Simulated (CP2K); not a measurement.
# BLYP-D3(BJ)/DZVP-MOLOPT-SR-GTH (core potential) run of C2H4F2 (1,1-difluoroethane)

What is the energy change on altering one bond length of C2H4F2 (1,1-difluoroethane) at BLYP-D3(BJ)/DZVP-MOLOPT-SR-GTH (core potential)? 

Program for the calculation: CP2K 2026.2.

1 further run of the same task is left out (set aside as unsound or not needed).

**What was measured.**

From NIST CCCBDB, for the gas: dipole moment 2.27 D.

The runs below are set against these values where they give the same quantity.

## (1) The system as given

The species is C2H4F2 (8 atoms), meant as a singlet with charge 0. SMILES: `CC(F)F`. The shape is that of a PBE0-D4/def2-TZVP optimisation.

Bond lengths: C1–C2 1.497 Å, C2–F3 1.361 Å, C2–F4 1.361 Å, C1–H5 1.091 Å, C1–H6 1.091 Å, C1–H7 1.090 Å, C2–H8 1.095 Å. Some angles: C1–C2–F3 110.3°, C1–C2–F4 110.3°, F3–C2–F4 107.0°, C1–C2–H8 114.0°, F3–C2–H8 107.5°, F4–C2–H8 107.5°, C2–C1–H5 109.4°, C2–C1–H6 109.9°, C2–C1–H7 109.9°, H5–C1–H6 109.3°.

## (2) The energy at BLYP-D3(BJ)/DZVP-MOLOPT-SR-GTH (core potential)

molecule.xyz

```xyz
8

C      0.003300     0.777600     0.023300
C     -0.052000    -0.718200    -0.008200
F      0.925500    -1.243400     0.779100
F      0.168200    -1.172100    -1.271900
H      0.981400     1.111900    -0.325400
H     -0.157200     1.132800     1.041800
H     -0.771000     1.190600    -0.624000
H     -1.006100    -1.136400     0.329500
```

mol.inp

```
&global
   project_name mol
   run_type ENERGY
   print_level MEDIUM
&end
&force_eval
   method Quickstep
   &dft
      basis_set_file_name BASIS_MOLOPT
      potential_file_name GTH_POTENTIALS
      &qs
         method GPW
         eps_default 1.0E-10
      &end
      &mgrid
         cutoff 400
         rel_cutoff 50
         ngrids 4
      &end
      ! isolated system
      &poisson
         periodic NONE
         poisson_solver MULTIPOLE
      &end
      &scf
         scf_guess ATOMIC
         eps_scf 1.0E-06
         max_scf 100
         added_mos 10
         &diagonalization
            algorithm STANDARD
         &end
         &mixing
            method DIRECT_P_MIXING
            alpha 0.4
         &end
      &end
      &xc
         &xc_functional BLYP
         &end
         &vdw_potential
            potential_type PAIR_POTENTIAL
            &pair_potential
               type DFTD3(BJ)
               parameter_file_name dftd3.dat
               reference_functional BLYP
               r_cutoff 15
            &end
         &end
      &end
      ! extra output
      &print
         &moments
            periodic F
            reference COM
            max_moment 1
         &end
         &mo ON
            energies T
            occupation_numbers T
            ndigits 6
            &each
               qs_scf 0
            &end
            add_last NUMERIC
         &end
         &hirshfeld OFF
         &end
      &end
   &end
   &subsys
      &cell
         abc 9 9.4 9.3
         periodic NONE
      &end
      &topology
         coord_file_name molecule.xyz
         coord_file_format XYZ
         &center_coordinates
         &end
      &end
      &kind C
         basis_set DZVP-MOLOPT-SR-GTH-q4
         potential GTH-BLYP-q4
      &end
      &kind F
         basis_set DZVP-MOLOPT-SR-GTH-q7
         potential GTH-BLYP-q7
      &end
      &kind H
         basis_set DZVP-MOLOPT-SR-GTH-q1
         potential GTH-BLYP-q1
      &end
   &end
&end
```

Started as:

```console
OMP_NUM_THREADS=1 cp2k.psmp -i mol.inp > mol.out 2>&1
```

Log:

```text
CP2K| version string:                                       CP2K version 2026.2
[...]
 GLOBAL| Method name                                                        CP2K
[...]
 GLOBAL| Run type                                                         ENERGY
[...]
 DFT| Spin restricted Kohn-Sham (RKS) calculation                            RKS
 DFT| Multiplicity                                                             1
[...]
 DFT| Charge                                                                   0
[...]
 FUNCTIONAL| BECKE88:
 FUNCTIONAL| LYP:
[...]
 QS| Method:                                                                 GPW
[...]
 QS| Density cutoff [a.u.]:                                                200.0
[...]
 QS| Relative density cutoff [a.u.]:                                        25.0
[...]
                             - Atoms:                                          8
[...]
                             - Spherical basis functions:                     72
[...]
 Number of electrons:                                                         26
[...]
     1 P_Mix/Diag. 0.40E+00    0.8     0.95068003       -61.6374768044 -6.16E+01
[...]
    12 DIIS/Diag.  0.27E-05    0.9     0.00000085       -62.2105539632 -3.17E-11
  *** SCF run converged in    12 steps ***
[...]
  Overlap energy of the core charge distribution:               0.00000118749222
  Self energy of the core charge distribution:               -161.62404367886239
  Core Hamiltonian energy:                                     46.90742591853960
  Hartree energy:                                              66.74654326102737
  Exchange-correlation energy:                                -14.23289524288225
  Dispersion energy:                                           -0.00758540850492
  Total energy:                                               -62.21055396319037
[...]
                     Mulliken Population Analysis
 #  Atom  Element  Kind  Atomic population                           Net charge
       1     C        1          4.218007                             -0.218007
       2     C        1          3.743196                              0.256804
       3     F        2          7.179012                             -0.179012
       4     F        2          7.178540                             -0.178540
       5     H        3          0.920527                              0.079473
       6     H        3          0.921578                              0.078422
       7     H        3          0.921590                              0.078410
       8     H        3          0.917550                              0.082450
 # Total charge                             26.000000                 -0.000000
[...]
  Dipole moment [Debye]
    X= -0.1354084E+01 Y=  0.1583658E+01 Z=  0.5547645E+00  Total=      2.1562191
 ENERGY| Total FORCE_EVAL ( QS ) energy [hartree]            -62.210553963190371
[...]
```

Wall time 11 s (1 thread of Arm Neoverse V1, shared host); peak memory 0.75 GiB.

## (3) The distorted shape

gas.inp

```
&GLOBAL
  PROJECT_NAME gas
  RUN_TYPE ENERGY
  PRINT_LEVEL MEDIUM
&END GLOBAL

&FORCE_EVAL
  METHOD Quickstep
  &DFT
    BASIS_SET_FILE_NAME BASIS_MOLOPT
    POTENTIAL_FILE_NAME GTH_POTENTIALS
    &QS
      METHOD GPW
      EPS_DEFAULT 1.0E-10
    &END QS
    &MGRID
      CUTOFF 400
      REL_CUTOFF 50
      NGRIDS 4
    &END MGRID
    &POISSON
      PERIODIC NONE
      POISSON_SOLVER MULTIPOLE
    &END POISSON
    &SCF
      SCF_GUESS ATOMIC
      EPS_SCF 1.0E-06
      MAX_SCF 80
      ADDED_MOS 10
      &DIAGONALIZATION
        ALGORITHM STANDARD
      &END DIAGONALIZATION
      &MIXING
        METHOD PULAY_MIXING
        ALPHA 0.2
        NBUFFER 4
      &END MIXING
    &END SCF
    &XC
      &XC_FUNCTIONAL BLYP
      &END XC_FUNCTIONAL
      &VDW_POTENTIAL
        POTENTIAL_TYPE PAIR_POTENTIAL
        &PAIR_POTENTIAL
          TYPE DFTD3(BJ)
          PARAMETER_FILE_NAME dftd3.dat
          REFERENCE_FUNCTIONAL BLYP
          R_CUTOFF 15
        &END PAIR_POTENTIAL
      &END VDW_POTENTIAL
    &END XC
    &PRINT
      &MOMENTS
        PERIODIC F
        REFERENCE COM
        MAX_MOMENT 1
      &END MOMENTS
      &MO ON
        ENERGIES T
        OCCUPATION_NUMBERS T
        NDIGITS 6
        &EACH
          QS_SCF 0
        &END EACH
        ADD_LAST NUMERIC
      &END MO
      &HIRSHFELD OFF
      &END HIRSHFELD
    &END PRINT
  &END DFT
  &SUBSYS
    &CELL
      ABC 9.5 9.5 9.3
      PERIODIC NONE
    &END CELL
    &COORD
      C      0.480309     0.986682    -0.145536
      C      0.425009    -0.509118    -0.177036
      F      1.402509    -1.034318     0.610264
      F      0.645209    -0.963018    -1.440736
      H      1.458409     1.320982    -0.494236
      H      0.319809     1.341882     0.872964
      H     -0.293991     1.399682    -0.792836
      H     -1.006100    -1.136400     0.329500
    &END COORD
    &TOPOLOGY
      &CENTER_COORDINATES
      &END CENTER_COORDINATES
    &END TOPOLOGY
    &KIND C
      BASIS_SET DZVP-MOLOPT-SR-GTH-q4
      POTENTIAL GTH-BLYP-q4
    &END KIND
    &KIND F
      BASIS_SET DZVP-MOLOPT-SR-GTH-q7
      POTENTIAL GTH-BLYP-q7
    &END KIND
    &KIND H
      BASIS_SET DZVP-MOLOPT-SR-GTH-q1
      POTENTIAL GTH-BLYP-q1
    &END KIND
  &END SUBSYS
&END FORCE_EVAL
```

Started as:

```console
OMP_NUM_THREADS=1 cp2k.psmp -i gas.inp > gas.out 2>&1
```

Log, shortened:

```text
CP2K| version string:                                       CP2K version 2026.2
[...]
 GLOBAL| Method name                                                        CP2K
[...]
 GLOBAL| Run type                                                         ENERGY
[...]
 DFT| Spin restricted Kohn-Sham (RKS) calculation                            RKS
 DFT| Multiplicity                                                             1
[...]
 DFT| Charge                                                                   0
[...]
 FUNCTIONAL| BECKE88:
 FUNCTIONAL| LYP:
[...]
 QS| Method:                                                                 GPW
[...]
 QS| Density cutoff [a.u.]:                                                200.0
[...]
 QS| Relative density cutoff [a.u.]:                                        25.0
[...]
                             - Atoms:                                          8
[...]
                             - Spherical basis functions:                     72
[...]
 Number of electrons:                                                         26
[...]
     1 NoMix/Diag. 0.20E+00    0.8     0.94120857       -61.5471815090 -6.15E+01
[...]
    26 Pulay/Diag. 0.20E+00    0.9     0.00000095       -62.1345970986  1.96E-05
  *** SCF run converged in    26 steps ***
[...]
  Overlap energy of the core charge distribution:               0.00000092159709
  Self energy of the core charge distribution:               -161.62404367886239
  Core Hamiltonian energy:                                     46.59325324499284
  Hartree energy:                                              67.01626306160688
  Exchange-correlation energy:                                -14.11156993834584
  Dispersion energy:                                           -0.00850070956992
  Total energy:                                               -62.13459709858134
[...]
                     Mulliken Population Analysis
 #  Atom  Element  Kind  Atomic population                           Net charge
       1     C        1          4.215131                             -0.215131
       2     C        1          3.819691                              0.180309
       3     F        2          7.177387                             -0.177387
[...]
  Dipole moment [Debye]
    X= -0.1075100E+01 Y=  0.1625283E+01 Z=  0.4567473E+00  Total=      2.0015003
 ENERGY| Total FORCE_EVAL ( QS ) energy [hartree]            -62.134597098581338
[...]
```

It took 25 s on 1 thread of Arm Neoverse V1, shared host; peak memory 1 GiB.

## (4) Summary of results

Level: BLYP-D3(BJ)/DZVP-MOLOPT-SR-GTH (core potential).

```
                                                         quantity          value
                                        first shape: total energy   -62.21055 Eh
                                       first shape: dipole moment         2.16 D
                                         first shape: HOMO energy       -7.82 eV
                                         first shape: LUMO energy        2.43 eV
                                       first shape: HOMO–LUMO gap       10.25 eV
                                   first shape: dispersion energy  -19.92 kJ/mol
                                    distorted shape: total energy   -62.13460 Eh
                                   distorted shape: dipole moment         2.00 D
                                     distorted shape: HOMO energy       -6.79 eV
                                     distorted shape: LUMO energy       -0.23 eV
                                   distorted shape: HOMO–LUMO gap        6.57 eV
                               distorted shape: dispersion energy  -22.32 kJ/mol
energy change with the C2–H8 bond stretched from 1.095 to 1.643 Å       2.067 eV
```

What this shows: With the C2–H8 bond stretched from 1.095 to 1.643 Å the energy rises by 2.07 eV (48 kcal/mol). The first shape isn't relaxed at this level, so the change isn't measured from a minimum. The measured dipole moment is 2.27 D (NIST CCCBDB); the computed value is 0.11 D (5 %) too low.
